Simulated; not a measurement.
A calculation on zinc-blende CdSe returned lattice constant a 6.008 Å, bulk modulus 58.0 GPa, cohesive energy 3.07 eV/atom, band gap 0.41 eV, formation enthalpy -0.546 eV/atom.

For reference: lattice constant a 6.077 Å (measured, room temperature, not corrected to a static lattice, sources range from 6.052 to 6.084; as tabulated in arXiv:1206.3780); cohesive energy 2.46 eV/atom (measured, temperature not stated, not corrected to a static lattice; as tabulated in Verma et al. (2010), arXiv:1001.1248).

**Question.** Which level of theory produced these numbers?
(A) PBEsol
(B) HSE06
(C) PBE
(D) LDA

**Answer.** D, LDA

The others give: PBE 6.196 Å, 44.8 GPa, 2.32 eV/atom, 0.50 eV, -0.633 eV/atom; PBEsol 6.082 Å, 52.1 GPa, 2.67 eV/atom, 0.48 eV, -0.571 eV/atom; HSE06 6.144 Å, 50.4 GPa, 2.39 eV/atom, 1.47 eV, -0.758 eV/atom.

Unless a cell is named, each level is at its own relaxed cell (HSE06 28.99, LDA 27.10, PBE 29.73, PBEsol 28.12 Å³/atom).

Spin–orbit coupling is included only where a level's name says +SOC; with heavier elements it mostly lowers gaps and can invert bands. Density-functional gaps are differences of (generalised) Kohn–Sham levels.

Caveats: hybrids on metals are sensitive to the k mesh and can open a false gap (HSE06). The program's density-functional and Hartree–Fock values are scalar-relativistic unless marked +SOC, with PAW data made under PBE.
